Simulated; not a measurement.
**AlBH2 (singlet): the correlation ladder at distance B1–H3 = 1.700 Å, cc-pVDZ**

Aim: climb from Hartree-Fock through coupled cluster and multireference methods for AlBH2 (singlet) at one geometry and basis, and see what each rung misses.

Computed with an electronic-structure code, Gaussian basis. Level: cc-pVDZ, core rule «outside noble gas», up to 6 orbitals frozen.

The runs, in order: UHF; CCSD(T) on RHF; CCSD(T) on UHF; BCCD(T) on RHF; CISD; CCSDT(Q) on RHF; CCSDT(Q) on UHF; CASSCF and MRCISD+Q, 2 electrons in 2 orbitals; CASSCF and NEVPT2, 2 electrons in 2 orbitals; CASSCF and MRCISD+Q, 8 electrons in 10 orbitals; CASSCF and NEVPT2, 8 electrons in 10 orbitals.

12 further runs of the same task are left out: 7 that didn't finish, 5 set aside as unsound or not needed.

**1. What is computed**

The geometry derives from a PBE0/def2-TZVP stationary point (not a proven minimum). One bond is set to the value named and the two fragments are kept rigid.

4 atoms, charge 0, spin multiplicity 1.

Atoms are counted from 1 here; the program's logs count them from 0.

Bond lengths: B1–Al2 2.240 Å, B1–H4 1.206 Å. Angles: Al2–B1–H4 123.6°.

In the tables R marks a restricted determinant and U an unrestricted one; 'valence' is the active space of 8 electrons in 10 orbitals; 'pair' is the active space of 2 electrons in 2 orbitals; energies count from the table's Hartree-Fock row.

**2. UHF**

The input, in.yaml:

```yaml
crystal:
  periodic: [false, false, false]
  atoms:
    - {symbol: B, position_ang: [0.000000, -0.010424, 1.477871]}
    - {symbol: Al, position_ang: [0.000000, -0.010424, -0.762580]}
    - {symbol: H, position_ang: [0.000000, 1.406238, 2.417589]}
    - {symbol: H, position_ang: [0.000000, -1.015404, 2.144507]}
basis:
  gaussian: {orbitals: cc-pVDZ}
magnetization: {spin_polarized: true, initial_magnetization: 0}
hamiltonian: {xc: hf}
output: {orbitals: {seedname: orbitals}}
```

Started as:

```
$ dft run in.yaml --threads 1 --pin off --events-out ev --progress --plain --max-ram 2393MiB
```

What it wrote:

```text
Functional definition: HF
  name "HF"
  cite "Fock, Z. Phys. 61, 126 (1930) doi:10.1007/BF01340294"
  parent pbe
  exchange = exact_x
  correlation = 0
403 factors; integrals over basis functions are off by at most 1.0e-3 eV
mean field evaluation 1: about -7281.7249 eV, gradient 7.2e0 eV
mean field evaluation 2: about -7281.7370 eV, gradient 7.2e0 eV
mean field evaluation 4: about -7282.5820 eV, gradient 5.4e-1 eV
mean field evaluation 8: about -7282.5899 eV, gradient 4.1e-2 eV
mean field evaluation 16: about -7282.6560 eV, gradient 4.3e-1 eV
mean field evaluation 32: about -7282.6095 eV, gradient 1.1e-2 eV
mean field evaluation 64: about -7282.6232 eV, gradient 1.8e-1 eV
mean field evaluation 96: about -7276.1888 eV, gradient 8.6e0 eV
mean field evaluation 128: about -7281.1099 eV, gradient 5.6e0 eV
mean field evaluation 160: about -7282.7092 eV, gradient 4.2e-1 eV
mean field evaluation 192: about -7282.5900 eV, gradient 5.6e-5 eV
mean field -7282.74190455 eV, -267.6358285723 hartree, gradient 1.8e-5 eV, S^2 0.604391; 7 other end points of the search recorded, 0 dependent functions left out
reference -7282.74190455 eV, -267.6358285723 hartree; 10, 10 occupied and 32, 32 virtual orbitals, 403 factors
Total energy: -7282.74190455 eV, -267.6358285723 hartree
```

It took 0.9 s on 1 thread of Arm Neoverse V1, shared host.

From the report: ⟨S²⟩ of the determinant 0.604 (pure singlet: 0.00). The determinant is far from a pure spin state, so its energy mixes those of several spin states (harmless only where they are near-degenerate, as at dissociation).

The unrestricted solution breaks the spin symmetry, so the restricted determinant is unstable here.

**3. CCSD(T) on RHF**

Changes to in.yaml since step 2:

```diff
@@ -9,4 +9,3 @@
   gaussian: {orbitals: cc-pVDZ}
-magnetization: {spin_polarized: true, initial_magnetization: 0}
-hamiltonian: {xc: hf}
-output: {orbitals: {seedname: orbitals}}
+magnetization: {spin_polarized: false}
+correlation: {method: ccsd_t, electrons: outside_noble_gas}
```

Launched as before.

What it wrote, cut to the lines that bear on the results:

```text
Functional definition: HF
  name "HF"
  cite "Fock, Z. Phys. 61, 126 (1930) doi:10.1007/BF01340294"
  parent pbe
[...]
403 factors; integrals over basis functions are off by at most 1.0e-3 eV
[...]
mean field -7282.59000412 eV, -267.6302463345 hartree, gradient 2.6e-6 eV, S^2 0.000000; 0 other end points of the search recorded, 0 dependent functions left out; unrestricted orbitals would lower it
6 core orbitals not correlated: weight in the atoms' cores, before any rotation towards them, 1.000 or more for the frozen orbitals, at most 0.000 for the correlated occupied ones
reference -7282.59000412 eV, -267.6302463345 hartree; 4, 4 occupied and 32, 32 virtual orbitals, 403 factors
second order -3.46737727 eV of doubles, -0.00000000 eV of singles
cycle   1  -4.19556207 eV  change   -7.3e-1 eV  update   8.5e-2
[...]
cycle  12  -4.57539773 eV  change   -2.2e-6 eV  update   4.0e-6
perturbative correction -0.12049854 eV, -0.0044282396 hartree
Total energy: -7287.28590038 eV, -267.8028173393 hartree
```

It took 0.39 s on 1 thread of Arm Neoverse V1, shared host.

From the report: correlation -4.6959 eV; T1 0.016; largest double amplitude 0.09.

**4. CCSD(T) on UHF**

Changes to in.yaml since step 3:

```diff
@@ -9,3 +9,3 @@
   gaussian: {orbitals: cc-pVDZ}
-magnetization: {spin_polarized: false}
+magnetization: {spin_polarized: true, initial_magnetization: 0}
 correlation: {method: ccsd_t, electrons: outside_noble_gas}
```

Same command.

What it wrote, cut to the lines that bear on the results:

```text
Functional definition: HF
  name "HF"
  cite "Fock, Z. Phys. 61, 126 (1930) doi:10.1007/BF01340294"
  parent pbe
[...]
403 factors; integrals over basis functions are off by at most 1.0e-3 eV
[...]
mean field -7282.74190455 eV, -267.6358285723 hartree, gradient 1.9e-6 eV, S^2 0.604390; 15 other end points of the search recorded, 0 dependent functions left out
determinant -7282.74190455 eV, -267.6358285723 hartree, with singles and doubles -7287.08278811 eV, -267.7953531009 hartree
determinant -7281.90832882 eV, -267.6051952295 hartree, with singles and doubles -7286.21759996 eV, -267.7635580227 hartree
determinant -7280.92766122 eV, -267.5691563598 hartree, with singles and doubles -7285.11528897 eV, -267.7230488410 hartree
determinant -7282.59000412 eV, -267.6302463345 hartree, with singles and doubles -7287.16536790 eV, -267.7983878523 hartree
6 core orbitals not correlated: weight in the atoms' cores, before any rotation towards them, 1.000 or more for the frozen orbitals, at most 0.000 for the correlated occupied ones
reference -7282.74190455 eV, -267.6358285723 hartree; 4, 4 occupied and 32, 32 virtual orbitals, 403 factors
second order -3.17751259 eV of doubles, -0.00000000 eV of singles
cycle   1  -4.34558492 eV  change   -4.7e-3 eV  update   1.3e-2
[...]
cycle  13  -4.40809005 eV  change   -3.3e-6 eV  update   6.2e-6
perturbative correction -0.12509228 eV, -0.0045970565 hartree
Total energy: -7287.27508688 eV, -267.8024199503 hartree
```

It took 2.7 s on 1 thread of Arm Neoverse V1, shared host.

From the report: ⟨S²⟩ of the determinant 0.604 (pure singlet: 0.00); correlation -4.5332 eV; T1 0.117; largest double amplitude 0.09. The determinant is far from a pure spin state, so its energy mixes those of several spin states (harmless only where they are near-degenerate, as at dissociation).

**5. BCCD(T) on RHF**

Changes to in.yaml since step 4:

```diff
@@ -9,3 +9,3 @@
   gaussian: {orbitals: cc-pVDZ}
-magnetization: {spin_polarized: true, initial_magnetization: 0}
-correlation: {method: ccsd_t, electrons: outside_noble_gas}
+magnetization: {spin_polarized: false}
+correlation: {method: bccd_t, electrons: outside_noble_gas}
```

Launched as before.

What it wrote, cut to the lines that bear on the results:

```text
Functional definition: HF
  name "HF"
  cite "Fock, Z. Phys. 61, 126 (1930) doi:10.1007/BF01340294"
  parent pbe
[...]
403 factors; integrals over basis functions are off by at most 1.0e-3 eV
[...]
mean field -7282.59000412 eV, -267.6302463345 hartree, gradient 2.6e-6 eV, S^2 0.000000; 0 other end points of the search recorded, 0 dependent functions left out; unrestricted orbitals would lower it
6 core orbitals not correlated: weight in the atoms' cores, before any rotation towards them, 1.000 or more for the frozen orbitals, at most 0.000 for the correlated occupied ones
reference -7282.59000412 eV, -267.6302463345 hartree; 4, 4 occupied and 32, 32 virtual orbitals, 403 factors
second order -3.46737727 eV of doubles, -0.00000000 eV of singles
cycle   1  -4.20584843 eV  change   -7.4e-1 eV  update   8.5e-2
[...]
cycle  12  -4.57094233 eV  change   -4.4e-6 eV  update   4.3e-6
perturbative correction -0.12498080 eV, -0.0045929597 hartree
Total energy: -7287.28592725 eV, -267.8028183267 hartree
```

Run time: 0.48 s. Hardware: 1 thread of Arm Neoverse V1, shared host.

From the report: correlation -4.6959 eV; largest double amplitude 0.09.

**6. CISD**

Changes to in.yaml since step 5:

```diff
@@ -9,3 +9,2 @@
   gaussian: {orbitals: cc-pVDZ}
-magnetization: {spin_polarized: false}
-correlation: {method: bccd_t, electrons: outside_noble_gas}
+correlation: {active_space: {ras: {orbitals: [4, 0, 32], electrons: 8, max_holes: 2, max_particles: 2}, fixed_orbitals: true}}
```

Launched as before.

What it wrote:

```text
Functional definition: HF
  name "HF"
  cite "Fock, Z. Phys. 61, 126 (1930) doi:10.1007/BF01340294"
  parent pbe
  exchange = exact_x
  correlation = 0
403 factors; integrals over basis functions are off by at most 1.0e-3 eV
mean field evaluation 1: about -7281.7381 eV, gradient 1.0e1 eV
mean field evaluation 2: about -7281.7384 eV, gradient 1.0e1 eV
mean field evaluation 4: about -7282.5831 eV, gradient 7.7e-1 eV
mean field evaluation 8: about -7282.5900 eV, gradient 9.5e-4 eV
mean field -7282.59000412 eV, -267.6302463345 hartree, gradient 2.6e-6 eV, S^2 0.000000; 0 other end points of the search recorded, 0 dependent functions left out
reference -7282.59000412 eV, -267.6302463345 hartree; 10, 10 occupied and 32, 32 virtual orbitals, 403 factors
state -7286.78580366 eV, -267.7844391237 hartree
Total energy: -7286.78580366 eV, -267.7844391237 hartree
```

Run time: 0.57 s. Hardware: 1 thread of Arm Neoverse V1, shared host.

From the report: 12,833 determinants.

**7. CCSDT(Q) on RHF**

Changes to in.yaml since step 6:

```diff
@@ -9,2 +9,3 @@
   gaussian: {orbitals: cc-pVDZ}
-correlation: {active_space: {ras: {orbitals: [4, 0, 32], electrons: 8, max_holes: 2, max_particles: 2}, fixed_orbitals: true}}
+magnetization: {spin_polarized: false}
+correlation: {method: ccsdt_q, electrons: outside_noble_gas}
```

Same command.

What it wrote, cut to the lines that bear on the results:

```text
Functional definition: HF
  name "HF"
  cite "Fock, Z. Phys. 61, 126 (1930) doi:10.1007/BF01340294"
  parent pbe
[...]
774 factors; integrals over basis functions are off by at most 2.0e-7 eV
[...]
mean field -7282.59000930 eV, -267.6302465251 hartree, gradient 2.7e-6 eV, S^2 0.000000; 0 other end points of the search recorded, 0 dependent functions left out; unrestricted orbitals would lower it
6 core orbitals not correlated: weight in the atoms' cores, before any rotation towards them, 1.000 or more for the frozen orbitals, at most 0.000 for the correlated occupied ones
reference -7282.59000930 eV, -267.6302465251 hartree; 4, 4 occupied and 32, 32 virtual orbitals, 774 factors
second order -3.46742243 eV of doubles, -0.00000000 eV of singles
cycle   1  -4.19557598 eV  change   -7.3e-1 eV  update   9.0e-2
[...]
cycle  20  -4.72535103 eV  change   -6.9e-7 eV  update   6.0e-7
perturbative correction -0.00631772 eV, -0.0002321718 hartree
Total energy: -7287.32167804 eV, -267.8041321441 hartree
```

It took 2.9 s on 1 thread of Arm Neoverse V1, shared host.

From the report: correlation -4.7317 eV; T1 0.016; largest double amplitude 0.10.

**8. CCSDT(Q) on UHF**

Changes to in.yaml since step 7:

```diff
@@ -9,3 +9,3 @@
   gaussian: {orbitals: cc-pVDZ}
-magnetization: {spin_polarized: false}
+magnetization: {spin_polarized: true, initial_magnetization: 0}
 correlation: {method: ccsdt_q, electrons: outside_noble_gas}
```

Same command.

What it wrote, cut to the lines that bear on the results:

```text
Functional definition: HF
  name "HF"
  cite "Fock, Z. Phys. 61, 126 (1930) doi:10.1007/BF01340294"
  parent pbe
[...]
774 factors; integrals over basis functions are off by at most 2.0e-7 eV
[...]
mean field -7282.74191494 eV, -267.6358289543 hartree, gradient 2.0e-6 eV, S^2 0.604397; 15 other end points of the search recorded, 0 dependent functions left out
determinant -7282.74191494 eV, -267.6358289543 hartree, with singles and doubles -7287.08279790 eV, -267.7953534605 hartree
determinant -7281.90834269 eV, -267.6051957392 hartree, with singles and doubles -7286.21761319 eV, -267.7635585091 hartree
determinant -7280.92767174 eV, -267.5691567463 hartree, with singles and doubles -7285.11529661 eV, -267.7230491218 hartree
determinant -7282.59000930 eV, -267.6302465251 hartree, with singles and doubles -7287.16538295 eV, -267.7983884052 hartree
6 core orbitals not correlated: weight in the atoms' cores, before any rotation towards them, 1.000 or more for the frozen orbitals, at most 0.000 for the correlated occupied ones
reference -7282.74191494 eV, -267.6358289543 hartree; 4, 4 occupied and 32, 32 virtual orbitals, 774 factors
second order -3.17754403 eV of doubles, -0.00000000 eV of singles
cycle   1  -3.85121515 eV  change   -6.7e-1 eV  update   9.1e-2
[...]
cycle  27  -4.57136220 eV  change    5.2e-7 eV  update   2.5e-7
perturbative correction -0.00753644 eV, -0.0002769592 hartree
Total energy: -7287.32081359 eV, -267.8041003759 hartree
```

Wall time 20 s (1 thread of Arm Neoverse V1, shared host).

From the report: ⟨S²⟩ of the determinant 0.604 (pure singlet: 0.00); correlation -4.5789 eV; T1 0.133; largest double amplitude 0.12. The determinant is far from a pure spin state, so its energy mixes those of several spin states (harmless only where they are near-degenerate, as at dissociation).

[end of part 1 of 2]
